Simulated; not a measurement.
In LDA in a plane-wave PAW code, Nb in the bcc (W type) structure (Im-3m) relaxes to a = 3.248 Å.

Electronic character: metallic (no gap).

An equation-of-state fit gives a bulk modulus of 187 GPa. The relaxed-ion elastic constants in GPa are C11 = 276, C12 = 148, C44 = 10.7. The elastic constants imply a Debye temperature near 215 K.

Measured, for comparison: a (Å) 3.294 [static lattice; 0 K; as given in Daniel Mejia-Rodriguez, S. B. Trickey, Physical review. B. (2018), arXiv:1807.09216] against 3.248; B₀ (GPa) 173 [static lattice; 0 K; as given in Daniel Mejia-Rodriguez, S. B. Trickey, Physical review. B. (2018), arXiv:1807.09216] against 187; C11 (GPa) 253 [0 K or low temperature; 4 K; as given in Rui Wang, Xiaoxiao Ma, Linfeng Zhang et al., Physical Review Materials (2022), arXiv:2209.12322] against 276. The calculation is for a static lattice.

The LDA relaxation kept the symmetry of its start. The run is not spin-polarised. As this level gives no gap, shear constants depend on the k-mesh and smearing (Fermi–Dirac, 0.1 eV here). Scalar-relativistic: spin–orbit coupling is off unless named, which matters more the heavier the elements.

Potentials: the later of the program's two PAW sets.
